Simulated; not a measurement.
# C2H7NO: single points with varied inputs

Aim: run C2H7NO under a spread of inputs, and see what each costs and gives.

The runs use an electronic-structure code, Gaussian basis; the settings change from run to run.

## (1) The molecule

The structure was relaxed beforehand with PBE0-D4 in a triple-zeta def2 set.

SMILES `NCCO`, 11 atoms, charge 0, spin multiplicity 1.

Atoms are counted from 1 here; the program's logs count them from 0.

Bond lengths: N1–C2 1.452 Å, N1–H5 1.013 Å, N1–H6 1.012 Å, C2–C3 1.507 Å, C2–H7 1.095 Å, C2–H8 1.102 Å, C3–O4 1.418 Å, C3–H9 1.097 Å, C3–H10 1.098 Å, O4–H11 0.959 Å. Angles: C2–N1–H5 108.8°, C2–N1–H6 110.8°, H5–N1–H6 107.3°, N1–C2–C3 109.8°, N1–C2–H7 109.1°, N1–C2–H8 114.1°, C3–C2–H7 108.2°, C3–C2–H8 108.1°, H7–C2–H8 107.3°, C2–C3–O4 107.7°, C2–C3–H9 109.0°, C2–C3–H10 109.7°, O4–C3–H9 110.8°, O4–C3–H10 110.8°, H9–C3–H10 108.8°, C3–O4–H11 108.8°.

Coordinates:

```tsv
atom	x (Å)	y (Å)	z (Å)
N1	-0.7681	1.1062	-0.6840
C2	-0.1786	0.5656	0.5279
C3	0.7777	-0.5460	0.1800
O4	0.0230	-1.5998	-0.3944
H5	-1.2394	0.3591	-1.1801
H6	-1.4637	1.8070	-0.4643
H7	0.3842	1.3553	1.0356
H8	-0.9128	0.1714	1.2484
H9	1.5222	-0.1662	-0.5311
H10	1.2961	-0.8856	1.0867
H11	0.6246	-2.2240	-0.8041
```

## (2) SVWN5/aug-cc-pVDZ

This run has coordinates scaled by 1.25.

in.yaml

```yaml
crystal:
  periodic: [false, false, false]
  atoms:
    - {symbol: N, position_ang: [-0.960098, 1.382701, -0.854969]}
    - {symbol: C, position_ang: [-0.223192, 0.707017, 0.659851]}
    - {symbol: C, position_ang: [0.972070, -0.682443, 0.224948]}
    - {symbol: O, position_ang: [0.028812, -1.999731, -0.493053]}
    - {symbol: H, position_ang: [-1.549224, 0.448871, -1.475082]}
    - {symbol: H, position_ang: [-1.829638, 2.258756, -0.580411]}
    - {symbol: H, position_ang: [0.480300, 1.694158, 1.294483]}
    - {symbol: H, position_ang: [-1.140979, 0.214252, 1.560494]}
    - {symbol: H, position_ang: [1.902689, -0.207806, -0.663864]}
    - {symbol: H, position_ang: [1.620074, -1.107037, 1.358375]}
    - {symbol: H, position_ang: [0.780811, -2.779991, -1.005150]}
basis:
  gaussian: {orbitals: aug-cc-pVDZ}
hamiltonian: {xc: {name: SVWN5}}
output: {forces: true}
```

Started as:

```bash
$ dft run in.yaml --threads 2 --pin off --events-out ev --progress --plain --max-ram 32768MiB --backend cpu
```

Standard output:

```text
Functional definition: SVWN5
  name "SVWN5"
  cite "Dirac, Proc. Camb. Phil. Soc. 26, 376 (1930) doi:10.1017/S0305004100016108"
  cite "Slater, Phys. Rev. 81, 385 (1951) doi:10.1103/PhysRev.81.385"
  cite "Vosko, Wilk & Nusair, Can. J. Phys. 58, 1200 (1980) doi:10.1139/p80-159"
  exchange = slater_x
  correlation = vwn5_c
1327 factors; their error is unknown
mean field evaluation 1: about -5656.6542 eV, gradient 7.4e1 eV
mean field evaluation 2: about -5534.3292 eV, gradient 2.0e2 eV
mean field evaluation 4: about -5666.3495 eV, gradient 3.6e1 eV
mean field evaluation 8: about -5669.5548 eV, gradient 7.2e-1 eV
mean field evaluation 16: about -5669.4973 eV, gradient 8.7e-4 eV
mean field -5669.49727522 eV, -208.3501819410 hartree, gradient 1.8e-5 eV, S^2 0.000000; 0 other end points of the search recorded, 0 dependent functions left out
the calculation of the forces begins
reference -5669.49734774 eV, -208.3501846062 hartree; 17, 17 occupied and 138, 138 virtual orbitals, 1327 factors
Total energy: -5669.49734774 eV, -208.3501846062 hartree
Atom 0 at    -0.960098     1.382701    -0.854969 Å, force    -2.131633    -1.331457     1.509993 eV/Å
Atom 1 at    -0.223192     0.707017     0.659851 Å, force    -0.404004    -0.536873     0.265897 eV/Å
Atom 2 at     0.972070    -0.682443     0.224948 Å, force     0.117550     0.359094    -0.316746 eV/Å
Atom 3 at     0.028812    -1.999731    -0.493053 Å, force     4.921251     0.184402    -0.227392 eV/Å
Atom 4 at    -1.549224     0.448871    -1.475082 Å, force     1.889483     3.205054     2.813214 eV/Å
Atom 5 at    -1.829638     2.258756    -0.580411 Å, force     2.907103    -3.596852    -0.549910 eV/Å
Atom 6 at     0.480300     1.694158     1.294483 Å, force    -2.052316    -2.952917    -2.194597 eV/Å
Atom 7 at    -1.140979     0.214252     1.560494 Å, force     2.723559     1.370949    -2.796533 eV/Å
Atom 8 at     1.902689    -0.207806    -0.663864 Å, force    -2.977702    -1.515621     2.528011 eV/Å
Atom 9 at     1.620074    -1.107037     1.358375 Å, force    -2.173382     1.155737    -3.373775 eV/Å
Atom 10 at     0.780811    -2.779991    -1.005150 Å, force    -2.819909     3.658485     2.341839 eV/Å
Dipole moment:     0.200803     0.009025     0.172980 e Å
```

Run time: 3.3 s. Hardware: 2 threads, shared host.

Largest force 5.179 eV/Å, dipole 1.27 D.

## (3) CAM-B3LYP/def2-TZVPD

Set apart from the defaults: D4 dispersion, the search for lower states set to off.

in.yaml

```yaml
crystal:
  periodic: [false, false, false]
  atoms:
    - {symbol: N, position_ang: [-0.768078, 1.106161, -0.683975]}
    - {symbol: C, position_ang: [-0.178554, 0.565613, 0.527881]}
    - {symbol: C, position_ang: [0.777656, -0.545954, 0.179959]}
    - {symbol: O, position_ang: [0.023049, -1.599785, -0.394442]}
    - {symbol: H, position_ang: [-1.239379, 0.359097, -1.180066]}
    - {symbol: H, position_ang: [-1.463710, 1.807005, -0.464329]}
    - {symbol: H, position_ang: [0.384240, 1.355327, 1.035587]}
    - {symbol: H, position_ang: [-0.912783, 0.171401, 1.248396]}
    - {symbol: H, position_ang: [1.522151, -0.166245, -0.531091]}
    - {symbol: H, position_ang: [1.296060, -0.885630, 1.086700]}
    - {symbol: H, position_ang: [0.624649, -2.223993, -0.804120]}
basis:
  gaussian: {orbitals: def2-TZVPD}
hamiltonian: {xc: {name: CAM-B3LYP}, dispersion: d4}
scf: {lower_state_search: off}
```

Same command.

Standard output:

```text
Functional definition: CAM-B3LYP
  name "CAM-B3LYP"
  cite "Yanai, Tew & Handy, Chem. Phys. Lett. 393, 51 (2004) doi:10.1016/j.cplett.2004.06.011"
  cite "Iikura, Tsuneda, Yanai & Hirao, J. Chem. Phys. 115, 3540 (2001) doi:10.1063/1.1383587"
  cite "Becke, Phys. Rev. A 38, 3098 (1988) doi:10.1103/PhysRevA.38.3098"
  cite "Lee, Yang & Parr, Phys. Rev. B 37, 785 (1988) doi:10.1103/PhysRevB.37.785"
  cite "Vosko, Wilk & Nusair, Can. J. Phys. 58, 1200 (1980) doi:10.1139/p80-159"
  parameter alpha = 0.19
  parameter beta = 0.46
  parameter omega = 0.33/bohr
  parameter ac = 0.81
  # Exact exchange under (alpha + beta erf(omega r))/r, Becke's under what is left of 1/r.
  exchange = (1 - alpha - beta)*b88_x + beta*b88_x_sr(omega) + alpha*exact_x + beta*exact_x_lr(omega)
  correlation = (1 - ac)*vwn5_c + ac*lyp_c
these checks for a lower state are left out or cut short: stability, starts, cluster_reference, orbital_swaps, neighbouring_geometries, increment
1068 factors; their error is unknown
505 factors; integrals over basis functions are off by at most 8.5e-6 eV
mean field evaluation 1: about -5716.9217 eV, gradient 6.5e1 eV
mean field evaluation 2: about -5713.8383 eV, gradient 7.7e1 eV
mean field evaluation 4: about -5724.7946 eV, gradient 3.1e0 eV
mean field evaluation 8: about -5724.8124 eV, gradient 4.9e-2 eV
mean field evaluation 16: about -5724.7880 eV, gradient 4.3e-5 eV
mean field -5724.78801077 eV, -210.3820789953 hartree, gradient 9.4e-6 eV, S^2 0.000000; 0 other end points of the search recorded, 0 dependent functions left out
reference -5724.78814553 eV, -210.3820839474 hartree; 17, 17 occupied and 197, 197 virtual orbitals, 1068 factors
Total energy: -5724.91428319 eV, -210.3867194209 hartree
Checks for a lower state left out: stability, starts, cluster_reference, orbital_swaps, neighbouring_geometries, increment
```

Run time: 7.5 s. Hardware: 2 threads, shared host.

## (4) BHLYP/cc-pVTZ-DK

Set apart from the defaults: unrestricted orbitals, atoms shaken by 0.15 Å, finite nuclei, D4 dispersion.

in.yaml

```yaml
crystal:
  periodic: [false, false, false]
  atoms:
    - {symbol: N, position_ang: [-0.556825, 1.037226, -0.606684]}
    - {symbol: C, position_ang: [-0.205696, 0.804173, 0.208699]}
    - {symbol: C, position_ang: [0.747385, -0.494765, 0.034309]}
    - {symbol: O, position_ang: [-0.158702, -1.832326, -0.459524]}
    - {symbol: H, position_ang: [-1.180705, 0.491051, -1.231784]}
    - {symbol: H, position_ang: [-1.617238, 1.737037, -0.765066]}
    - {symbol: H, position_ang: [0.243976, 1.337831, 0.944046]}
    - {symbol: H, position_ang: [-0.693970, 0.109355, 1.235926]}
    - {symbol: H, position_ang: [1.390502, -0.018526, -0.271479]}
    - {symbol: H, position_ang: [1.279546, -0.963102, 0.918851]}
    - {symbol: H, position_ang: [0.631728, -2.231071, -0.874306]}
basis:
  gaussian: {orbitals: cc-pVTZ-DK, nuclear_model: gaussian}
magnetization: {spin_polarized: true, initial_magnetization: 0}
hamiltonian: {xc: {name: BHLYP}, dispersion: d4}
output: {forces: true}
```

The command is unchanged.

Standard output:

```text
Functional definition: BHLYP
  name "BHLYP"
  cite "Becke, J. Chem. Phys. 98, 1372 (1993) doi:10.1063/1.464304"
  cite "Becke, Phys. Rev. A 38, 3098 (1988) doi:10.1103/PhysRevA.38.3098"
  cite "Lee, Yang & Parr, Phys. Rev. B 37, 785 (1988) doi:10.1103/PhysRevB.37.785"
  parameter a = 0.5
  exchange = (1 - a)*b88_x + a*exact_x
  correlation = lyp_c
1204 factors; their error is unknown
mean field evaluation 1: about -5694.2567 eV, gradient 5.8e1 eV
mean field evaluation 2: about -5687.7820 eV, gradient 6.8e1 eV
mean field evaluation 4: about -5706.9148 eV, gradient 3.7e0 eV
mean field evaluation 8: about -5706.9623 eV, gradient 9.3e-2 eV
mean field evaluation 16: about -5706.9669 eV, gradient 1.0e-4 eV
mean field -5706.96688757 eV, -209.7271647971 hartree, gradient 3.4e-5 eV, S^2 0.000000; 1 other end points of the search recorded, 0 dependent functions left out
the calculation of the forces begins
reference -5706.96705493 eV, -209.7271709474 hartree; 17, 17 occupied and 201, 201 virtual orbitals, 1204 factors
Total energy: -5707.13152479 eV, -209.7332151034 hartree
Relativity: scalar
Atom 0 at    -0.556825     1.037226    -0.606684 Å, force   -39.605364    23.822566   -77.198451 eV/Å
Atom 1 at    -0.205696     0.804173     0.208699 Å, force    31.466674   -27.166074    76.123705 eV/Å
Atom 2 at     0.747385    -0.494765     0.034309 Å, force   -11.186948   -10.219575     8.790559 eV/Å
Atom 3 at    -0.158702    -1.832326    -0.459524 Å, force     4.286925     4.046254    -0.408487 eV/Å
Atom 4 at    -1.180705     0.491051    -1.231784 Å, force     2.294789    -1.117604     0.229483 eV/Å
Atom 5 at    -1.617238     1.737037    -0.765066 Å, force     3.176172    -0.125565     1.281812 eV/Å
Atom 6 at     0.243976     1.337831     0.944046 Å, force     2.410880     2.741855     1.423797 eV/Å
Atom 7 at    -0.693970     0.109355     1.235926 Å, force    -1.732825     0.658468    -0.928259 eV/Å
Atom 8 at     1.390502    -0.018526    -0.271479 Å, force    11.957604     6.665660    -9.125908 eV/Å
Atom 9 at     1.279546    -0.963102     0.918851 Å, force    -1.666690     0.941650    -0.363071 eV/Å
Atom 10 at     0.631728    -2.231071    -0.874306 Å, force    -1.401217    -0.247635     0.174819 eV/Å
Dipole moment:     0.225661     0.258779    -0.372166 e Å
```

It took 23 s on 2 threads, shared host; peak memory 0.61 GiB.

Largest force 89.976 eV/Å, dipole 2.43 D, ⟨S²⟩ 0.000.

## (5) SPW92/def2-TZVPP

Options: charge +1, multiplicity 2, atoms shaken by 0.03 Å, density fitting with cc-pVTZ-jkfit, the search for lower states set to light.

in.yaml

```yaml
crystal:
  periodic: [false, false, false]
  atoms:
    - {symbol: N, position_ang: [-0.818457, 1.122512, -0.646495]}
    - {symbol: C, position_ang: [-0.151869, 0.584694, 0.599175]}
    - {symbol: C, position_ang: [0.790193, -0.530386, 0.154919]}
    - {symbol: O, position_ang: [0.027360, -1.582472, -0.441423]}
    - {symbol: H, position_ang: [-1.280528, 0.352157, -1.231937]}
    - {symbol: H, position_ang: [-1.428372, 1.853620, -0.485167]}
    - {symbol: H, position_ang: [0.360418, 1.318226, 1.030654]}
    - {symbol: H, position_ang: [-0.878554, 0.174949, 1.248896]}
    - {symbol: H, position_ang: [1.590030, -0.098613, -0.486184]}
    - {symbol: H, position_ang: [1.300665, -0.908275, 1.088549]}
    - {symbol: H, position_ang: [0.580149, -2.223610, -0.774368]}
basis:
  gaussian: {orbitals: def2-TZVPP, fitting: {mean_field: cc-pVTZ-jkfit}}
total_charge: 1
magnetization: {spin_polarized: true, initial_magnetization: 1}
hamiltonian: {xc: {name: SPW92}}
scf: {lower_state_search: light}
output: {forces: true}
```

Launched as before.

Standard output:

```text
Functional definition: SPW92
  name "SPW92"
  cite "Dirac, Proc. Camb. Phil. Soc. 26, 376 (1930) doi:10.1017/S0305004100016108"
  cite "Slater, Phys. Rev. 81, 385 (1951) doi:10.1103/PhysRev.81.385"
  cite "Perdew & Wang, Phys. Rev. B 45, 13244 (1992) doi:10.1103/PhysRevB.45.13244"
  exchange = slater_x
  correlation = pw_c
526 factors; integrals over basis functions are off by at most 6.7e-1 eV
mean field evaluation 1: about -5649.9951 eV, gradient 7.1e1 eV
mean field evaluation 2: about -5563.1249 eV, gradient 1.4e2 eV
mean field evaluation 4: about -5664.4603 eV, gradient 3.2e1 eV
mean field evaluation 8: about -5667.3832 eV, gradient 2.0e1 eV
mean field evaluation 16: about -5670.2278 eV, gradient 4.4e-1 eV
mean field evaluation 32: about -5669.7684 eV, gradient 2.3e0 eV
mean field -5670.22902209 eV, -208.3770731424 hartree, gradient 4.3e-5 eV, S^2 0.751785; 2 other end points of the search recorded, 0 dependent functions left out
the calculation of the forces begins
reference -5670.22905416 eV, -208.3770743210 hartree; 17, 16 occupied and 205, 206 virtual orbitals, 526 factors
Total energy: -5670.22905416 eV, -208.3770743210 hartree
Atom 0 at    -0.818457     1.122512    -0.646495 Å, force     1.293954    -4.720545     1.587449 eV/Å
Atom 1 at    -0.151869     0.584694     0.599175 Å, force    -1.508748    -2.566355    -5.620496 eV/Å
Atom 2 at     0.790193    -0.530386     0.154919 Å, force    -0.311421    -0.403367     0.122694 eV/Å
Atom 3 at     0.027360    -1.582472    -0.441423 Å, force    -1.838919     4.160456     2.382190 eV/Å
Atom 4 at    -1.280528     0.352157    -1.231937 Å, force     1.064724     0.926244     0.381160 eV/Å
Atom 5 at    -1.428372     1.853620    -0.485167 Å, force    -1.580786     2.877839     0.244793 eV/Å
Atom 6 at     0.360418     1.318226     1.030654 Å, force     2.206355     3.521873     2.214056 eV/Å
Atom 7 at    -0.878554     0.174949     1.248896 Å, force    -1.491449    -0.596466     1.052898 eV/Å
Atom 8 at     1.590030    -0.098613    -0.486184 Å, force    -0.158782    -0.420808    -0.265057 eV/Å
Atom 9 at     1.300665    -0.908275     1.088549 Å, force    -0.178344     0.118063    -0.385883 eV/Å
Atom 10 at     0.580149    -2.223610    -0.774368 Å, force     2.503415    -2.896935    -1.713804 eV/Å
Dipole moment:    -0.062919     0.279460    -0.014224 e Å
```

Run time: 17 s. Hardware: 2 threads, shared host.

Largest force 6.360 eV/Å, ⟨S²⟩ 0.752.

## (6) CAM-B3LYP/ANO-RCC-VTZP

Set apart from the defaults: multiplicity 3, atoms shaken by 0.15 Å, a grid of angular degree 11, D3(BJ) dispersion.

in.yaml

```yaml
crystal:
  periodic: [false, false, false]
  atoms:
    - {symbol: N, position_ang: [-0.819337, 0.746791, -0.651590]}
    - {symbol: C, position_ang: [-0.178646, 0.526838, 0.334586]}
    - {symbol: C, position_ang: [1.099494, -0.873189, 0.237604]}
    - {symbol: O, position_ang: [0.153797, -1.823699, -0.287936]}
    - {symbol: H, position_ang: [-1.112147, 0.135608, -1.233517]}
    - {symbol: H, position_ang: [-1.500392, 1.752682, -0.569376]}
    - {symbol: H, position_ang: [0.513248, 1.452891, 1.150415]}
    - {symbol: H, position_ang: [-0.913551, 0.113562, 1.340644]}
    - {symbol: H, position_ang: [1.173837, -0.344806, -0.563857]}
    - {symbol: H, position_ang: [1.219309, -0.719670, 0.988947]}
    - {symbol: H, position_ang: [0.424396, -2.187672, -1.139788]}
basis:
  gaussian: {orbitals: ANO-RCC-VTZP, final_grid: {core_spheres: 5, valence_spheres: 4, degree: 11}}
magnetization: {spin_polarized: true, initial_magnetization: 2}
hamiltonian: {xc: {name: CAM-B3LYP}, dispersion: d3bj}
```

The command is unchanged.

Standard output:

```text
Functional definition: CAM-B3LYP
  name "CAM-B3LYP"
  cite "Yanai, Tew & Handy, Chem. Phys. Lett. 393, 51 (2004) doi:10.1016/j.cplett.2004.06.011"
  cite "Iikura, Tsuneda, Yanai & Hirao, J. Chem. Phys. 115, 3540 (2001) doi:10.1063/1.1383587"
  cite "Becke, Phys. Rev. A 38, 3098 (1988) doi:10.1103/PhysRevA.38.3098"
  cite "Lee, Yang & Parr, Phys. Rev. B 37, 785 (1988) doi:10.1103/PhysRevB.37.785"
  cite "Vosko, Wilk & Nusair, Can. J. Phys. 58, 1200 (1980) doi:10.1139/p80-159"
  parameter alpha = 0.19
  parameter beta = 0.46
  parameter omega = 0.33/bohr
  parameter ac = 0.81
  # Exact exchange under (alpha + beta erf(omega r))/r, Becke's under what is left of 1/r.
  exchange = (1 - alpha - beta)*b88_x + beta*b88_x_sr(omega) + alpha*exact_x + beta*exact_x_lr(omega)
  correlation = (1 - ac)*vwn5_c + ac*lyp_c
1288 factors; their error is unknown
424 factors; integrals over basis functions are off by at most 1.9e-5 eV
mean field evaluation 1: about -5701.5214 eV, gradient 5.2e1 eV
mean field evaluation 2: about -5688.4117 eV, gradient 7.3e1 eV
mean field evaluation 4: about -5713.8494 eV, gradient 8.2e0 eV
mean field evaluation 8: about -5714.2150 eV, gradient 3.3e-1 eV
mean field evaluation 16: about -5714.2055 eV, gradient 5.3e-2 eV
mean field evaluation 32: about -5714.2093 eV, gradient 2.6e-5 eV
mean field -5714.20929174 eV, -209.9933182414 hartree, gradient 5.2e-6 eV, S^2 2.024406; 2 other end points of the search recorded, 0 dependent functions left out
reference -5714.20944221 eV, -209.9933237711 hartree; 18, 16 occupied and 200, 202 virtual orbitals, 1288 factors
Total energy: -5714.33961963 eV, -209.9981077028 hartree
Relativity: scalar
```

It took 43 s on 2 threads, shared host; peak memory 1 GiB.

⟨S²⟩ 2.024.

## (7) CAM-B3LYP/def2-mTZVPP

Options: density fitting with def2-universal-jkfit, relativity set to none.

in.yaml

```yaml
crystal:
  periodic: [false, false, false]
  atoms:
    - {symbol: N, position_ang: [-0.768078, 1.106161, -0.683975]}
    - {symbol: C, position_ang: [-0.178554, 0.565613, 0.527881]}
    - {symbol: C, position_ang: [0.777656, -0.545954, 0.179959]}
    - {symbol: O, position_ang: [0.023049, -1.599785, -0.394442]}
    - {symbol: H, position_ang: [-1.239379, 0.359097, -1.180066]}
    - {symbol: H, position_ang: [-1.463710, 1.807005, -0.464329]}
    - {symbol: H, position_ang: [0.384240, 1.355327, 1.035587]}
    - {symbol: H, position_ang: [-0.912783, 0.171401, 1.248396]}
    - {symbol: H, position_ang: [1.522151, -0.166245, -0.531091]}
    - {symbol: H, position_ang: [1.296060, -0.885630, 1.086700]}
    - {symbol: H, position_ang: [0.624649, -2.223993, -0.804120]}
basis:
  gaussian: {orbitals: def2-mTZVPP, fitting: {mean_field: def2-universal-jkfit}}
hamiltonian: {xc: {name: CAM-B3LYP}, pseudopotentials: {relativity: none}}
```

Launched as before.

Standard output:

```text
Functional definition: CAM-B3LYP
  name "CAM-B3LYP"
  cite "Yanai, Tew & Handy, Chem. Phys. Lett. 393, 51 (2004) doi:10.1016/j.cplett.2004.06.011"
  cite "Iikura, Tsuneda, Yanai & Hirao, J. Chem. Phys. 115, 3540 (2001) doi:10.1063/1.1383587"
  cite "Becke, Phys. Rev. A 38, 3098 (1988) doi:10.1103/PhysRevA.38.3098"
  cite "Lee, Yang & Parr, Phys. Rev. B 37, 785 (1988) doi:10.1103/PhysRevB.37.785"
  cite "Vosko, Wilk & Nusair, Can. J. Phys. 58, 1200 (1980) doi:10.1139/p80-159"
  parameter alpha = 0.19
  parameter beta = 0.46
  parameter omega = 0.33/bohr
  parameter ac = 0.81
  # Exact exchange under (alpha + beta erf(omega r))/r, Becke's under what is left of 1/r.
  exchange = (1 - alpha - beta)*b88_x + beta*b88_x_sr(omega) + alpha*exact_x + beta*exact_x_lr(omega)
  correlation = (1 - ac)*vwn5_c + ac*lyp_c
430 factors; integrals over basis functions are off by at most 8.8e-1 eV
430 factors; integrals over basis functions are off by at most 8.6e-6 eV
mean field evaluation 1: about -5717.3577 eV, gradient 6.2e1 eV
mean field evaluation 2: about -5715.2833 eV, gradient 7.1e1 eV
mean field evaluation 4: about -5724.4705 eV, gradient 2.7e0 eV
mean field evaluation 8: about -5724.4840 eV, gradient 3.5e-2 eV
mean field -5724.48398896 eV, -210.3709063998 hartree, gradient 2.2e-5 eV, S^2 0.000000; 0 other end points of the search recorded, 0 dependent functions left out
reference -5724.48409438 eV, -210.3709102737 hartree; 17, 17 occupied and 104, 104 virtual orbitals, 430 factors
Total energy: -5724.48409438 eV, -210.3709102737 hartree
```

Run time: 4.6 s. Hardware: 2 threads, shared host.

## (8) rPW86-PBE/def2-mTZVP

Set apart from the defaults: density fitting with def2-universal-jkfit, D3(BJ) dispersion.

Edit in.yaml of step 7 so:

```diff
@@ -15,3 +15,3 @@
 basis:
-  gaussian: {orbitals: def2-mTZVPP, fitting: {mean_field: def2-universal-jkfit}}
-hamiltonian: {xc: {name: CAM-B3LYP}, pseudopotentials: {relativity: none}}
+  gaussian: {orbitals: def2-mTZVP, fitting: {mean_field: def2-universal-jkfit}}
+hamiltonian: {xc: {name: rPW86-PBE}, dispersion: d3bj}
```

Same command.

Standard output:

```text
Functional definition: rPW86-PBE
  name "rPW86-PBE"
  cite "Murray, Lee & Langreth, J. Chem. Theory Comput. 5, 2754 (2009) doi:10.1021/ct900365q"
  cite "Perdew, Burke & Ernzerhof, Phys. Rev. Lett. 77, 3865 (1996) doi:10.1103/PhysRevLett.77.3865"
  parent pbe
  exchange = rpw86_x
  correlation = pbe_c
430 factors; integrals over basis functions are off by at most 8.8e-1 eV
mean field evaluation 1: about -5722.8549 eV, gradient 8.9e1 eV
mean field evaluation 2: about -5676.6742 eV, gradient 1.7e2 eV
mean field evaluation 4: about -5738.2060 eV, gradient 1.4e1 eV
mean field evaluation 8: about -5738.5655 eV, gradient 3.1e-1 eV
mean field evaluation 16: about -5738.5656 eV, gradient 1.8e-5 eV
mean field -5738.56564558 eV, -210.8883977357 hartree, gradient 1.8e-5 eV, S^2 0.000000; 0 other end points of the search recorded, 0 dependent functions left out
reference -5738.56574687 eV, -210.8884014580 hartree; 17, 17 occupied and 85, 85 virtual orbitals, 430 factors
Total energy: -5738.73906458 eV, -210.8947707662 hartree
```

Run time: 6.5 s. Hardware: 2 threads, shared host.

[end of part 1 of 2]
